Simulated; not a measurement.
Antifluorite Mg2Si was calculated with r²SCAN (plane waves, PAW).

Numerical settings: plane-wave cutoff 560 eV, 10×10×10 k mesh, Fermi–Dirac smearing 0.01 eV, scalar-relativistic PAW data made under PBE.

The cell has the measured lattice: a = b = c = 6.3470 Å, α = β = γ = 90.00°.

Question: Predict the band gap and smallest direct gap on the k points sampled.

Answer: 
band gap: 0.45 eV (indirect)
smallest direct gap on the k points sampled: 2.47 eV

Measured, for comparison: band gap 0.77 eV (temperature not stated, not corrected to a static lattice, indirect, Γ–X; as tabulated in Ryu et al. (2019), arXiv:1905.06140). Computed (rounded) less measured: band gap -0.32 eV.

Note: cell and atoms aren't relaxed at this level (pressure -0.2 GPa).

The computed numbers hold no vibrational or temperature effects.
